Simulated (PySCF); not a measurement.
# Computed and published core binding energies of `N`

The experiment to reproduce (core binding energies): N 1s of N1 405.52 eV [2]; N 1s of N1 405.52 eV [3]; N 1s of N1 405.52 eV [4]; N 1s of N1 405.56 eV [5]; N 1s of N1 405.56 eV [6]; N 1s of N1 405.57 eV [7]. Sources and the comparison follow the method.

Compound: NH3.
Cartesian coordinates in Å at the PBE0-D3(BJ)/def2-SVP level; atoms count from 1:
```xyz
4
NH3 angstrom
N      0.0049   -0.0044    0.3031
H      0.0786   -0.9311   -0.1158
H     -0.8493    0.3981   -0.0816
H      0.7659    0.5374   -0.1057
```

Computed with delta-SCF UKS SCAN, pcX-2 on the ionised atom, pcseg-1 elsewhere, spin-free X2C (PySCF 2.14.0). These are vertical core ionisation energies against the vacuum level, from separate self-consistent calculations with and without the core hole.

```tsv
atom	environment	level	this calculation (eV)	reference (eV)	difference (eV)	source
N1	ammonia nitrogen	N 1s	405.61	405.49	+0.12	[1]
N1	ammonia nitrogen	N 1s	405.61	405.52	+0.09	[2]
N1	ammonia nitrogen	N 1s	405.61	405.52	+0.09	[3]
N1	ammonia nitrogen	N 1s	405.61	405.52	+0.09	[4]
N1	ammonia nitrogen	N 1s	405.61	405.56	+0.05	[5]
N1	ammonia nitrogen	N 1s	405.61	405.56	+0.05	[6]
N1	ammonia nitrogen	N 1s	405.61	405.57	+0.04	[7]
N1	ammonia nitrogen	N 1s	405.61	405.63	-0.02	[8]
N1	ammonia nitrogen	N 1s	405.61	405.67	-0.06	[9]
N1	ammonia nitrogen	N 1s	405.61	407.27	-1.66	[10]
```

[1] computed, CVS-FCI/ACVQZ, gas; Reference energies for non-relativistic core ionization potentials, arXiv:2604.05920 Note: vertical, non-relativistic; basis ACVQZ (aug-cc-pCVXZ family as the paper defines it).
[2] measured, gas; Arias-Martinez, Cunha, Oosterbaan, Lee, Head-Gordon, Phys. Chem. Chem. Phys. 2022, 24, 20728 (arXiv:2204.13056)
[3] measured, gas; CORE65 (Golze, Keller, Rinke, J. Phys. Chem. Lett. 2020, 11, 1840), as tabulated in Jana, Herbert, J. Chem. Phys. 2023, 158, 094111, SI
[4] measured, gas; Reference energies for non-relativistic core ionization potentials, arXiv:2604.05920
[5] measured, gas; Chong, Molecules 2021, 26, 1947 (electron spectra of vapor-phase indole and four azaindoles)
[6] measured, gas; Zheng, Zhang, Jin, Southworth, Cheng, Phys. Chem. Chem. Phys. 2022, 24, 13587
[7] measured, gas; Besley, J. Chem. Theory Comput. 2021, 17, 3644 (DFT calculations of core-electron binding energies at the K-edge of heavier elements)
[8] computed, CVS-FCI/ACVTZ, gas; Reference energies for non-relativistic core ionization potentials, arXiv:2604.05920 Note: vertical, non-relativistic; basis ACVTZ (aug-cc-pCVXZ family as the paper defines it).
[9] computed, CVS-ΔCCSD(T)+ΔCVS, SFX2C-1e, CBS(cc-pCVXZ, X=T,Q,5), gas; Zheng, Zhang, Jin, Southworth, Cheng, Phys. Chem. Chem. Phys. 2022, 24, 13587
[10] computed, CVS-FCI/ACVDZ, gas; Reference energies for non-relativistic core ionization potentials, arXiv:2604.05920 Note: vertical, non-relativistic; basis ACVDZ (aug-cc-pCVXZ family as the paper defines it).

Q: How far is it from the measured entries?

A: Over the 3 different measured values (1 distinct line) the mean signed difference is +0.06 eV, the mean unsigned one 0.06 eV and the largest 0.09 eV; the computed references in the table aren't counted. The calculation is vertical and has no vibrational structure, and measured positions depend on the energy calibration.

Isolated species at its PBE0-D3(BJ)/def2-SVP geometry, gas phase.

Time and hardware: the PySCF run behind this (4 atoms in its input) took 0.8 s on one thread (processor not recorded).
